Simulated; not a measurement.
Input file for the program:

Input:
```yaml
crystal:
  lattice:
    - [0.0, 3.1069004012, 3.1069004012]
    - [3.1069004012, 0.0, 3.1069004012]
    - [3.1069004012, 3.1069004012, 0.0]
  atoms:
    - { symbol: Sb, position: [0.75, 0.75, 0.75] }
    - { symbol: Ga, position: [0.0, 0.0, 0.0] }
kpoints:
  mp_grid: { grid: [11, 11, 11] }
  band_path:
    path:
      - [[0.0, 0.0, 0.0], [0.5, 0.0, 0.5], [0.625, 0.25, 0.625]]  # Γ-X-U
      - [[0.375, 0.375, 0.75], [0.0, 0.0, 0.0], [0.5, 0.5, 0.5], [0.5, 0.25, 0.75], [0.5, 0.0, 0.5]]  # K-Γ-L-W-X
    npoints: 18
basis: { xc_grid: 2 }
hamiltonian:
  xc: pbe
  pseudopotentials: { kind: paw }
scf:
  n_extra_bands: 8
  convergence: { dr2_threshold: 0.0000000001 }
  occupations: { method: gaussian, width: 0.05 }
checkpoint: { write: metal.run }
output:
  forces: true
  stress: true
  eigenvalues: true
  cutoff_correction: 700 eV
  dos:
    e_range: [-15.0, 12.0]
    de: 0.05
    nscf_kmesh: { grid: [17, 17, 17] }
    projected: { site_lists: { cell: [Ga, Sb] } }
```

Output (shortened):

```
Pseudopotential: Sb, paw, valence charge 15
Pseudopotential: Ga, paw, valence charge 13
Functional definition: PBE
Crystal: 2 atoms, lattice volume = 59.981 Å³
Basis set: ecut = 420 eV, 1211 PW (Γ), exchange–correlation on 60×60×60 points (8 copies of the dense FFT grid, shifted against one another)
Bands: 22, of which v1, the nominal top of the filled ones, is band 14 counted from 1 (13 counted from 0)
Symmetry: 24 space group operations
Space group: F-43m (ITA 216), of the structure as read, at distance tolerance 3.9e-5 Å
k-points: 56 of 1331 (time reversal used)
SCF iter   1: F=—  HF=-10267.840872 eV  |F-HF|=—  |Δ(HF+E_count)|=         —  Δρ=1.44e-3  dr2=2.13e-3  ethr=1.77e-3  ⟨swp⟩=6.1  Hψ=6410  notcnv=0
preconditioner: auto → none
SCF iter   2: F=—  HF=-10267.839552 eV  |F-HF|=—  |Δ(HF+E_count)|=   1.32e-3  Δρ=7.50e-4  dr2=3.53e-4  ethr=7.62e-6  ⟨swp⟩=2.1  Hψ=2248  notcnv=0  defer=38
SCF iter   3: F=—  HF=-10267.839498 eV  |F-HF|=—  |Δ(HF+E_count)|=   5.42e-5  Δρ=2.74e-4  dr2=5.06e-5  ethr=1.26e-6  ⟨swp⟩=2.0  Hψ=1560  notcnv=0  defer=38
SCF iter   4: F=—  HF=-10267.839524 eV  |F-HF|=—  |Δ(HF+E_count)|=   2.62e-5  Δρ=9.96e-5  dr2=4.44e-6  ethr=1.81e-7  ⟨swp⟩=2.0  Hψ=1560  notcnv=0  defer=38
SCF iter   5: F=—  HF=-10267.839531 eV  |F-HF|=—  |Δ(HF+E_count)|=   7.33e-6  Δρ=4.17e-5  dr2=7.14e-7  ethr=1.59e-8  ⟨swp⟩=2.0  Hψ=1840  notcnv=0  defer=38
SCF iter   6: F=—  HF=-10267.839533 eV  |F-HF|=—  |Δ(HF+E_count)|=   2.01e-6  Δρ=1.19e-5  dr2=3.93e-8  ethr=2.55e-9  ⟨swp⟩=2.0  Hψ=1840  notcnv=0  defer=38
SCF iter   7: F=—  HF=-10267.839533 eV  |F-HF|=—  |Δ(HF+E_count)|=   5.34e-8  Δρ=1.24e-6  dr2=5.01e-10  ethr=1.40e-10  ⟨swp⟩=2.0  Hψ=1560  notcnv=0  defer=38
SCF iter   8: F=-10267.839533 eV  HF=-10267.839533 eV  |F-HF|=5.46e-12  |Δ(HF+E_count)|=  4.69e-10  Δρ=2.08e-7  dr2=1.75e-11  ethr=1.00e-12  ⟨swp⟩=9.5  Hψ=6532  notcnv=0
SCF 1 converged in 8 iterations: F = -10267.839533 eV  dr2 = 1.75e-11
NSCF: frozen V_eff on 110 k-points
NSCF: frozen V_eff on 165 k-points
SCF converged after 8 iterations
Free energy (F): -10267.839533 eV
Harris-Foulkes:  -10267.839533 eV  (|F-HF|=5.46e-12)
Internal energy: -10267.839475 eV  (E = F + TS)
E sigma→0 (E₀):  -10267.839504 eV
Entropy (-TS):   -0.000058 eV (-0.029 meV/atom)
Estimated correction to a cutoff of 700 eV: -0.003072 eV
Fermi energy:    7.131146 eV
--- Per-component energies (eV) ---
  E_band       = -274.886331
  E_kinetic    = 321.986507
  E_local      = -3975.780408  (includes V_loc(G=0)·N_el)
  E_nonlocal   = 786.979397
  E_hartree    = 1825.972013
  E_xc         = -206.851909
  E_vxc        = -153.311833  (∫ρ·V_xc dr)
  E_paw        = -6564.675625  (= ΣΔE_a)
  E_vpaw       = -906.703624  (= ΣTr[D̂ρ^β])
  E_aug_tail   = -0.000122  (compensation charges beyond the density's cutoff)
  E_ewald      = -2455.469329
  E_smearing   = -0.000058  (= −TS)
  E_closure    = 0.000000  (closes the sum)
  Σ components = -10267.839533   (vs F -10267.839533, Δ=0.00e0)
  [band-id]    e_kinetic+e_local+e_nonlocal+2·e_hartree+e_vxc+e_vpaw+e_augmentation_tail = -274.886056   (vs E_band -274.886331, Δ=2.75e-4)
--- Forces (eV/Å), atoms counted from 1 ---
  atom   1  Sb     0.00000000     0.00000000     0.00000000
  atom   2  Ga     0.00000000     0.00000000     0.00000000
  max |Σ_I F_I| component: 6.48e-17 eV/Å
--- Stress (GPa, compression-positive) ---
        0.000034       0.000000       0.000000
        0.000000       0.000034       0.000000
        0.000000       0.000000       0.000034
  P = ⅓ Tr σ = 0.0000 GPa (0.000 kbar)
--- Band table (eV; the first three rows and the last of 56) ---
  k-point 0: bands = ["-21.5784", "-21.5784", "-21.5784", "-21.5626", "-21.5626", "-7.8001", "-7.8001", "-7.8001", "-7.7575", "-7.7575", "-4.0472", "6.8255", "7.1159", "7.1159", "7.1159", "9.9143", "9.9143", "9.9143", "12.8830", "15.7629", "15.7629", "16.5786"]
  k-point 1: bands = ["-21.5784", "-21.5782", "-21.5782", "-21.5626", "-21.5626", "-7.8020", "-7.7992", "-7.7992", "-7.7577", "-7.7577", "-3.9670", "5.6020", "6.9834", "6.9834", "7.8723", "10.0997", "10.0997", "10.1815", "13.3416", "15.1844", "15.1844", "16.2351"]
  k-point 2: bands = ["-21.5782", "-21.5777", "-21.5777", "-21.5624", "-21.5624", "-7.8070", "-7.7970", "-7.7970", "-7.7579", "-7.7579", "-3.7325", "4.1772", "6.6924", "6.6924", "7.9697", "10.4913", "10.4913", "11.1429", "14.1966", "14.7244", "14.7244", "15.9993"]
  k-point 55: bands = ["-21.5780", "-21.5763", "-21.5737", "-21.5630", "-21.5611", "-7.8333", "-7.7848", "-7.7806", "-7.7624", "-7.7578", "-1.7871", "0.6789", "3.8614", "4.4248", "10.1478", "11.3273", "11.8836", "12.1578", "16.0404", "17.0879", "18.2038", "19.0730"]
```

Cost: around 26 core-seconds (rough) on shared cores.

The PBE relaxation kept the symmetry of its start. The measured gap is 0.84 eV (E0, Γ; static lattice; as given in arXiv:2302.06325), which this level misses. Scalar-relativistic: spin–orbit coupling is off unless named, which matters more the heavier the elements.

Potentials: the later of the program's two PAW sets.

The program is a plane-wave DFT code.
